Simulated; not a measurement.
# Equilibrium lattice constant a of some III–V compounds, all zinc-blende

Method: PBEsol-D3(BJ) (PAW). References are measured values corrected to a static lattice.

Values in Å.

| solid | reference | PBEsol-D3(BJ) | error (%) |
|---|---|---|---|
| zinc-blende BP | 4.525 | ? | ? |
| zinc-blende AlP | 5.451 | 5.427 | -0.44 |
| zinc-blende InP | 5.858 | 5.824 | -0.58 |
| zinc-blende GaP | 5.439 | 5.391 | -0.88 |
| zinc-blende InSb | 6.468 | 6.443 | -0.39 |
| zinc-blende InAs | 6.047 | 6.025 | -0.36 |
| zinc-blende GaAs | 5.64 | 5.603 | -0.66 |
| cubic BN | 3.593 | 3.593 | 0.00 |

Problem. Estimate the withheld PBEsol-D3(BJ) value.

Solution. The errors of the other rows run from -0.88 % to 0.00 %, with a median of -0.44 %; carried to the reference 4.525 it gives 4.505 Å. The run gives 4.488 Å (-0.82 %), -0.38 % from the estimate; the row was drawn at random, and such an estimate is rough. Over these 8 solids the mean error is -0.52 %, the mean absolute error 0.52 % (median 0.51 %), and the worst case zinc-blende GaP at -0.88 %; the value is too low in 7 of 8 cases.

All these references are brought to a static lattice.

Spin–orbit coupling is left out, also for the solids with elements from indium on (zinc-blende InP, zinc-blende InSb, zinc-blende InAs); its size isn't shown.

Differences are worked out from the printed values.

Caveats: the gap of the solid is closed in this run (zinc-blende InSb, zinc-blende InAs). The program's density-functional and Hartree–Fock values are scalar-relativistic unless marked +SOC, with PAW data made under PBE.

Not in this set, of the III–V compounds with a reference value in our tables and a result at some level: 4 for a reference at room or unstated temperature; 2 for no value at PBEsol-D3(BJ) (not run, a failed fit, an unstable or unbound cell, or a value held back for tests); 1 for a high-temperature or high-pressure phase. These can be a level's best or worst cases. At least 3 more with a reference value are held back for tests. Solids without a released value at any level aren't counted. Layered and molecular crystals are counted apart.

References as tabulated in Mejia-Rodriguez and Trickey (2018), arXiv:1807.09216; Goldzak et al. (2022), arXiv:2208.04865.
